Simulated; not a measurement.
SnO:
```
SnO
1.0
    3.83837     0.00000     0.00000
    0.00000     3.83837     0.00000
    0.00000     0.00000     4.76291
Sn O
2 2
Direct
  0.50000   0.00000   0.24305
  0.00000   0.50000   0.75695
  0.00000   0.00000   0.00000
  0.50000   0.50000   0.00000
```

Relaxed with PBE+D3(BJ).

Decompose the optical modes at the zone centre into irreducible representations, and say which are infrared and Raman allowed.

Point group 4/mmm: Γ_opt = A1g + A2u + B1g + 2Eg + Eu. Infrared: A2u, Eu. Raman: A1g, B1g, Eg.

Assign frequencies (DFPT, plane-wave PAW PBE+D3(BJ)).

Eg 110, A1g 204, Eu 254, B1g 338, A2u 359, Eg 449 cm⁻¹.

Subscripts of B labels follow the axes of the standard setting.

Space group P4/nmm. Symmetry was held in the PBE+D3(BJ) relaxation; of distortions, only those at the zone centre were tested. The measured gap is 0.70 eV (temperature not stated; as given in David Waroquiers, Aurélien Lherbier, Anna Miglio et al., Physical Review B (2013), arXiv:1302.6756), which this level misses. As this level gives no gap, phonon frequencies hold no LO–TO term and depend on the k-mesh and smearing (Fermi–Dirac, 0.1 eV here). Scalar-relativistic: spin–orbit coupling is off unless named, which matters more the heavier the elements.

Potentials: the later of the program's two PAW sets.
